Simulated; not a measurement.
## 1T (CdI2-type) ZrS2

Level of theory: r²SCAN (plane waves, PAW).

Settings: plane-wave cutoff 560 eV, 12×12×6 k mesh (along the axes of the cell as run), Fermi–Dirac smearing 0.01 eV, scalar-relativistic PAW data made under PBE.

Cell: measured lattice: a = 3.6620 Å, b = 3.6620 Å, c = 5.8130 Å, α = 90.00°, β = 90.00°, γ = 120.00°.

```json
{
  "band_gap": "1.16 eV",
  "smallest_direct_gap_on_the_k_points_sampled": "1.79 eV"
}
```

Measured, for comparison: band gap 1.7 eV (temperature not stated, no zero-point or thermal correction, fundamental, indirect, our sources range from 1.68 to 1.78; as tabulated in Rybak et al. (2022), arXiv:2210.12074).

Note: cell and atoms aren't relaxed at this level (largest force component 0.10 eV/Å, pressure 2.1 GPa).

Spin–orbit coupling is not included.

The computed numbers hold no vibrational or temperature effects.

Cost on a shared machine: around 15 core-seconds (rough).
